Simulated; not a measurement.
According to PBE+D3(BJ) (plane waves, PAW), Bi$_{2}$Te$_{3}$ in the trigonal phase (R-3m; Bi on 6c, Te on 6c, Te on 3a) relaxes to a = 4.387 Å, c = 30.281 Å. Bi has 6 nearest neighbours from 3.07 Å (octahedral); Te on 6c has 3 nearest neighbours from 3.07 Å (trigonal pyramidal); Te on 3a has 6 nearest neighbours from 3.24 Å (octahedral). Its formation energy from the elements is -0.23 eV/atom, with no fitted shifts.

It is gapped at this level: 0.26 eV (direct). The valence maximum lies at Γ and the conduction minimum at Γ. Gap from PBE+D3(BJ) with spin–orbit coupling: about 0.15 eV on the mesh and path. The electron mass is 0.073, 0.073, 0.13 mₑ (principal values). The hole mass is 0.051, 0.051, 0.14 mₑ (principal values).

An equation-of-state fit gives a bulk modulus of 34.5 GPa.

Measured, for comparison: a (Å) 4.386 [temperature not stated; as given in Xin Luo, Michael B. Sullivan, Su Ying Quek, Physical Review B (2012), arXiv:1308.1523] against 4.387; c (Å) 30.497 [temperature not stated; as given in Xin Luo, Michael B. Sullivan, Su Ying Quek, Physical Review B (2012), arXiv:1308.1523] against 30.281; B₀ (GPa) 37.0 [temperature not stated; sources disagree; as given in Cormac Toher, Corey Oses, Jose J. Plata et al., Physical Review Materials (2017), arXiv:1611.05714] against 34.5. The calculation is for a static lattice.

Symmetry was held in the PBE+D3(BJ) relaxation. The references for the formation energy are rhombohedral (A7) Bi and trigonal Te, the standard phases. Spin–orbit coupling is left out wherever it is not named.

Potentials: the later of the program's two PAW sets.
